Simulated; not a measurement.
With DFT-r²SCAN with PAW potentials, CdTe in the zinc blende structure (F-43m) relaxes to a = 6.558 Å. Te has 4 nearest neighbours from 2.84 Å (tetrahedral); Cd has 4 nearest neighbours from 2.84 Å (tetrahedral). Its formation energy from the elements is -0.57 eV/atom, with no fitted shifts.

The Kohn–Sham gap is 1.16 eV (direct). The valence maximum lies at Γ and the conduction minimum at Γ. The screened hybrid HSE06 puts the gap at 1.51 eV. Gap from r²SCAN with spin–orbit coupling: 0.90 eV. The electron mass is 0.090 mₑ (isotropic).

The bulk modulus is 40.3 GPa. Bader charges are Te -0.62, Cd +0.62 e.

Measured, for comparison: gap (eV) 1.63 [direct; static lattice; as given in Anna Miglio, Véronique Brousseau-Couture, Emile Godbout et al., npj Computational Materials (2020), arXiv:2011.12765] against 1.16 (0.90 with spin–orbit coupling); HSE06 1.51; a (Å) 6.480 [room temperature; as given in M J Lucero, T M Henderson, G E Scuseria, Journal of Physics Condensed Matter (2012), arXiv:1111.4515] against 6.558; B₀ (GPa) 43.7 [room temperature; as given in arXiv:2303.01780] against 40.3. The calculation is for a static lattice.

The cell was relaxed with r²SCAN under the symmetry of its start. The references are the lowest solids computed at this level, not always the standard phases. Scalar-relativistic: spin–orbit coupling is off unless named, which matters more the heavier the elements.

Potentials: the later of the program's two PAW sets.
